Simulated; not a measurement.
P (black phosphorus, Cmce) under volume change, PBE (plane waves, PAW), shape and atoms relaxed at each volume.

```json
[
 {"V (Å³/atom)": "19.419", "E − E(relaxed) (meV/atom)": "6.3", "P (GPa)": "1.23"},
 {"V (Å³/atom)": "20.059", "E − E(relaxed) (meV/atom)": "2.5", "P (GPa)": "0.73"},
 {"V (Å³/atom)": "20.699", "E − E(relaxed) (meV/atom)": "0.6", "P (GPa)": "0.30"},
 {"V (Å³/atom)": "21.340", "E − E(relaxed) (meV/atom)": "0.0", "P (GPa)": "0.00"},
 {"V (Å³/atom)": "21.980", "E − E(relaxed) (meV/atom)": "0.4", "P (GPa)": "-0.17"},
 {"V (Å³/atom)": "22.620", "E − E(relaxed) (meV/atom)": "1.3", "P (GPa)": "-0.27"},
 {"V (Å³/atom)": "23.260", "E − E(relaxed) (meV/atom)": "2.4", "P (GPa)": "-0.32"}
]
```

### Question
What does a third-order Birch–Murnaghan fit give for V₀, B₀ and B′?

### Answer
V₀ = 21.39 Å³/atom, B₀ = 7.3 GPa, B′ = 13.2.

The PBE relaxation kept the symmetry of its start. The volume lies 12 % above the measured one (temperature not stated; as given in S. Appalakondaiah, G. Vaitheeswaran, S. Lebègue et al., Physical Review B (2012), arXiv:1211.3512). A crystal of weakly bound layers computed without a dispersion correction: the cell and the soft elastic constants depend strongly on that.

Potentials: the later of the program's two PAW sets.
